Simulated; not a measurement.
**AlH3+ (doublet): wave-function methods side by side at distance Al1–H3 = 2.820 Å, cc-pVTZ**

How much of the correlation energy of AlH3+ (doublet) does each wave-function method recover here?

Program: an electronic-structure code, Gaussian basis. Level of theory: cc-pVTZ, core rule «outside noble gas», up to 5 orbitals frozen. These are calculated values, not measurements.

Plan: UHF; CCSD(T) on ROHF; CCSD(T) on UHF; BCCD(T) on ROHF; CCSDT(Q) on ROHF; CCSDT(Q) on UHF; CASSCF and MRCISD+Q, 3 electrons in 3 orbitals; CASSCF and NEVPT2, 3 electrons in 3 orbitals; Full CI.

20 further runs of the same task are left out: 20 for a known fault of the program.

### 1 The system

The geometry derives from a PBE0/def2-TZVP stationary point (not a proven minimum). One bond is set to the value named and the two fragments are kept rigid.

4 atoms, charge 1, spin multiplicity 2.

Atoms are counted from 1 here; the program's logs count them from 0.

Bond lengths: Al1–H2 1.560 Å.

In the tables R marks a restricted open-shell determinant and U an unrestricted one; 'pair' is the active space of 3 electrons in 3 orbitals; energies count from the table's Hartree-Fock row.

### 2 UHF

Contents of in.yaml:

```yaml
crystal:
  periodic: [false, false, false]
  atoms:
    - {symbol: Al, position_ang: [0.000000, 0.052559, -0.042064]}
    - {symbol: H, position_ang: [0.000000, 0.221601, -1.593262]}
    - {symbol: H, position_ang: [0.000000, 0.358062, 2.761339]}
    - {symbol: H, position_ang: [0.000000, -1.986613, -0.042064]}
basis:
  gaussian: {orbitals: cc-pVTZ}
total_charge: 1
magnetization: {spin_polarized: true, initial_magnetization: 1}
hamiltonian: {xc: hf}
output: {orbitals: {seedname: orbitals}}
```

Started as:

```sh
dft run in.yaml --threads 1 --pin off --events-out ev --progress --plain --max-ram 4096MiB --backend cpu
```

What it wrote:

```text
Functional definition: HF
  name "HF"
  cite "Fock, Z. Phys. 61, 126 (1930) doi:10.1007/BF01340294"
  parent pbe
  exchange = exact_x
  correlation = 0
522 factors; their error is unknown
mean field evaluation 1: about -6615.7774 eV, gradient 8.7e0 eV
mean field evaluation 2: about -6617.1696 eV, gradient 3.5e0 eV
mean field evaluation 4: about -6617.7305 eV, gradient 1.3e0 eV
mean field evaluation 8: about -6618.1094 eV, gradient 6.2e-1 eV
mean field evaluation 16: about -6618.2356 eV, gradient 5.7e-4 eV
mean field evaluation 32: about -6618.2356 eV, gradient 1.1e-5 eV
mean field evaluation 64: about -6617.7945 eV, gradient 1.1e-5 eV
mean field -6618.23558310 eV, -243.2156716778 hartree, gradient 1.4e-5 eV, S^2 1.404595; 4 other end points of the search recorded, 0 dependent functions left out
reference -6618.23558310 eV, -243.2156716778 hartree; 8, 7 occupied and 68, 69 virtual orbitals, 522 factors
Total energy: -6618.23558310 eV, -243.2156716778 hartree
```

Run time: 0.7 s. Hardware: 1 thread of AMD EPYC 7R13, shared host.

From the report: ⟨S²⟩ of the determinant 1.405 (pure doublet: 0.75). The determinant is far from a pure spin state, so its energy mixes those of several spin states (harmless only where they are near-degenerate, as at dissociation).

### 3 CCSD(T) on ROHF

in.yaml: that of step 2 with these lines changed.

```diff
@@ -10,4 +10,3 @@
 total_charge: 1
-magnetization: {spin_polarized: true, initial_magnetization: 1}
-hamiltonian: {xc: hf}
-output: {orbitals: {seedname: orbitals}}
+magnetization: {spin_polarized: false, initial_magnetization: 1}
+correlation: {method: ccsd_t, electrons: outside_noble_gas}
```

Launched as before.

What it wrote, cut to the lines that bear on the results:

```text
Functional definition: HF
  name "HF"
  cite "Fock, Z. Phys. 61, 126 (1930) doi:10.1007/BF01340294"
  parent pbe
[...]
436 factors; integrals over basis functions are off by at most 1.3e-3 eV
[...]
mean field -6617.60317554 eV, -243.1924311285 hartree, gradient 8.4e-6 eV, S^2 0.750000; 3 other end points of the search recorded, 0 dependent functions left out
[...]
determinant -6617.60317554 eV, -243.1924311285 hartree, with singles and doubles -6620.29559347 eV, -243.2913756624 hartree
determinant -6616.59550217 eV, -243.1553998151 hartree, with singles and doubles -6620.05156264 eV, -243.2824076947 hartree
determinant -6616.44120791 eV, -243.1497296056 hartree, with singles and doubles -6620.13345056 eV, -243.2854170206 hartree
determinant -6617.60317554 eV, -243.1924311285 hartree, with singles and doubles -6620.22099568 eV, -243.2886342443 hartree
[...]
determinant -6616.44120791 eV, -243.1497296056 hartree, with singles and doubles -6620.20668131 eV, -243.2881082009 hartree
[...]
determinant -6616.51283675 eV, -243.1523619171 hartree, with singles and doubles -6620.23637596 eV, -243.2891994593 hartree
determinant -6616.51283675 eV, -243.1523619171 hartree, with singles and doubles -6620.23576360 eV, -243.2891769553 hartree
unrestricted determinant -6618.23574492 eV, -243.2156776246 hartree, S^2 1.4046
5 core orbitals not correlated: weight in the atoms' cores, before any rotation towards them, 1.000 or more for the frozen orbitals, at most 0.000 for the correlated occupied ones
reference -6617.60317554 eV, -243.1924311285 hartree; 3, 2 occupied and 68, 69 virtual orbitals, 436 factors
second order -1.89737817 eV of doubles, -0.00409156 eV of singles
cycle   1  -2.63385001 eV  change    7.5e-7 eV  update   3.4e-6
cycle   2  -2.63384792 eV  change    2.1e-6 eV  update   2.7e-6
perturbative correction -0.06588750 eV, -0.0024213211 hartree
Total energy: -6620.30291096 eV, -243.2916445753 hartree
```

It took 12 s on 1 thread of AMD EPYC 7R13, shared host; peak memory 0.29 GiB.

From the report: correlation -2.6997 eV; T1 0.069; largest double amplitude 0.15.

### 4 CCSD(T) on UHF

in.yaml: that of step 3 with these lines changed.

```diff
@@ -10,3 +10,3 @@
 total_charge: 1
-magnetization: {spin_polarized: false, initial_magnetization: 1}
+magnetization: {spin_polarized: true, initial_magnetization: 1}
 correlation: {method: ccsd_t, electrons: outside_noble_gas}
```

Same command.

What it wrote, cut to the lines that bear on the results:

```text
Functional definition: HF
  name "HF"
  cite "Fock, Z. Phys. 61, 126 (1930) doi:10.1007/BF01340294"
  parent pbe
[...]
436 factors; integrals over basis functions are off by at most 1.3e-3 eV
[...]
mean field -6618.23574492 eV, -243.2156776246 hartree, gradient 8.4e-6 eV, S^2 1.404596; 13 other end points of the search recorded, 0 dependent functions left out
determinant -6618.23574492 eV, -243.2156776246 hartree, with singles and doubles -6620.21454164 eV, -243.2883970626 hartree
determinant -6617.89697200 eV, -243.2032279495 hartree, with singles and doubles -6620.01913762 eV, -243.2812160972 hartree
determinant -6617.79470432 eV, -243.1994696813 hartree, with singles and doubles -6619.44049737 eV, -243.2599514603 hartree
determinant -6616.39376203 eV, -243.1479860020 hartree, with singles and doubles -6618.62326728 eV, -243.2299188087 hartree
[...]
determinant -6617.89697200 eV, -243.2032279495 hartree, with singles and doubles -6620.16782132 eV, -243.2866801226 hartree
determinant -6617.59493005 eV, -243.1921281125 hartree, with singles and doubles -6620.28635485 eV, -243.2910361494 hartree
determinant -6616.62113335 eV, -243.1563417438 hartree, with singles and doubles -6620.01885486 eV, -243.2812057063 hartree
5 core orbitals not correlated: weight in the atoms' cores, before any rotation towards them, 1.000 or more for the frozen orbitals, at most 0.000 for the correlated occupied ones
reference -6618.23574492 eV, -243.2156776246 hartree; 3, 2 occupied and 68, 69 virtual orbitals, 436 factors
second order -1.23746313 eV of doubles, -0.00000000 eV of singles
cycle   1  -1.99627996 eV  change    1.6e-6 eV  update   4.7e-6
[...]
cycle   4  -1.99627222 eV  change    1.7e-6 eV  update   1.2e-6
perturbative correction -0.05894835 eV, -0.0021663121 hartree
Total energy: -6620.29096550 eV, -243.2912055877 hartree
```

Run time: 7.5 s. Hardware: 1 thread of AMD EPYC 7R13, shared host; peak memory 0.29 GiB.

From the report: ⟨S²⟩ of the determinant 1.405 (pure doublet: 0.75); correlation -2.0552 eV; T1 0.113; largest double amplitude 0.12. The determinant is far from a pure spin state, so its energy mixes those of several spin states (harmless only where they are near-degenerate, as at dissociation).

### 5 BCCD(T) on ROHF

in.yaml: that of step 4 with these lines changed.

```diff
@@ -10,3 +10,3 @@
 total_charge: 1
-magnetization: {spin_polarized: true, initial_magnetization: 1}
-correlation: {method: ccsd_t, electrons: outside_noble_gas}
+magnetization: {spin_polarized: false, initial_magnetization: 1}
+correlation: {method: bccd_t, electrons: outside_noble_gas}
```

Same command.

What it wrote, cut to the lines that bear on the results:

```text
Functional definition: HF
  name "HF"
  cite "Fock, Z. Phys. 61, 126 (1930) doi:10.1007/BF01340294"
  parent pbe
[...]
436 factors; integrals over basis functions are off by at most 1.3e-3 eV
[...]
mean field -6617.60317554 eV, -243.1924311285 hartree, gradient 8.4e-6 eV, S^2 0.750000; 3 other end points of the search recorded, 0 dependent functions left out
[...]
determinant -6617.60317554 eV, -243.1924311285 hartree, with singles and doubles -6620.29559347 eV, -243.2913756624 hartree
determinant -6616.59550217 eV, -243.1553998151 hartree, with singles and doubles -6620.05156264 eV, -243.2824076947 hartree
determinant -6616.44120791 eV, -243.1497296056 hartree, with singles and doubles -6620.13345056 eV, -243.2854170206 hartree
determinant -6617.60317554 eV, -243.1924311285 hartree, with singles and doubles -6620.22099568 eV, -243.2886342443 hartree
[...]
determinant -6616.44120791 eV, -243.1497296056 hartree, with singles and doubles -6620.20668131 eV, -243.2881082009 hartree
[...]
determinant -6616.51283675 eV, -243.1523619171 hartree, with singles and doubles -6620.23637596 eV, -243.2891994593 hartree
determinant -6616.51283675 eV, -243.1523619171 hartree, with singles and doubles -6620.23576360 eV, -243.2891769553 hartree
unrestricted determinant -6618.23574492 eV, -243.2156776246 hartree, S^2 1.4046
5 core orbitals not correlated: weight in the atoms' cores, before any rotation towards them, 1.000 or more for the frozen orbitals, at most 0.000 for the correlated occupied ones
reference -6617.60317554 eV, -243.1924311285 hartree; 3, 2 occupied and 68, 69 virtual orbitals, 436 factors
second order -1.89737817 eV of doubles, -0.00409156 eV of singles
cycle   1  -2.65363224 eV  change   -2.0e-2 eV  update   2.6e-2
[...]
cycle  18  -2.63705556 eV  change   -1.1e-6 eV  update   6.2e-6
perturbative correction -0.06169737 eV, -0.0022673364 hartree
Total energy: -6620.30192847 eV, -243.2916084693 hartree
```

Run time: 13 s. Hardware: 1 thread of AMD EPYC 7R13, shared host; peak memory 0.31 GiB.

From the report: correlation -2.6988 eV; largest double amplitude 0.13.

### 6 CCSDT(Q) on ROHF

in.yaml: that of step 5 with these lines changed.

```diff
@@ -11,2 +11,2 @@
 magnetization: {spin_polarized: false, initial_magnetization: 1}
-correlation: {method: bccd_t, electrons: outside_noble_gas}
+correlation: {method: ccsdt_q, electrons: outside_noble_gas}
```

Started as:

```sh
dft run in.yaml --threads 2 --pin off --events-out ev --progress --plain --max-ram 24576MiB --backend cuda --devices 0, --max-vram 18GiB
```

What it wrote, cut to the lines that bear on the results:

```text
Functional definition: HF
  name "HF"
  cite "Fock, Z. Phys. 61, 126 (1930) doi:10.1007/BF01340294"
  parent pbe
[...]
897 factors; integrals over basis functions are off by at most 2.1e-7 eV
[...]
mean field -6617.60317827 eV, -243.1924312287 hartree, gradient 9.0e-6 eV, S^2 0.750000; 3 other end points of the search recorded, 0 dependent functions left out
[...]
determinant -6617.60317827 eV, -243.1924312287 hartree, with singles and doubles -6620.29560486 eV, -243.2913760812 hartree
determinant -6616.59550210 eV, -243.1553998126 hartree, with singles and doubles -6620.05158993 eV, -243.2824086977 hartree
determinant -6616.44120881 eV, -243.1497296387 hartree, with singles and doubles -6620.13345014 eV, -243.2854170052 hartree
determinant -6617.60317827 eV, -243.1924312287 hartree, with singles and doubles -6620.22099411 eV, -243.2886341865 hartree
[...]
determinant -6616.44120881 eV, -243.1497296387 hartree, with singles and doubles -6620.20667632 eV, -243.2881080174 hartree
[...]
determinant -6616.51283919 eV, -243.1523620066 hartree, with singles and doubles -6620.23637249 eV, -243.2891993316 hartree
determinant -6616.51283919 eV, -243.1523620066 hartree, with singles and doubles -6620.23576041 eV, -243.2891768380 hartree
unrestricted determinant -6618.23574786 eV, -243.2156777324 hartree, S^2 1.4046
5 core orbitals not correlated: weight in the atoms' cores, before any rotation towards them, 1.000 or more for the frozen orbitals, at most 0.000 for the correlated occupied ones
reference -6617.60317827 eV, -243.1924312287 hartree; 3, 2 occupied and 68, 69 virtual orbitals, 897 factors
second order -1.89739266 eV of doubles, -0.00409157 eV of singles
cycle   1  -2.28596096 eV  change   -3.8e-1 eV  update   7.6e-2
[...]
cycle  28  -2.72875664 eV  change    1.1e-7 eV  update   2.3e-7
perturbative correction -0.00213456 eV, -0.0000784437 hartree
Total energy: -6620.33406947 eV, -243.2927896294 hartree
```


From the report: correlation -2.7309 eV; T1 0.080; largest double amplitude 0.17.

(Continued in part 2 of 2.)
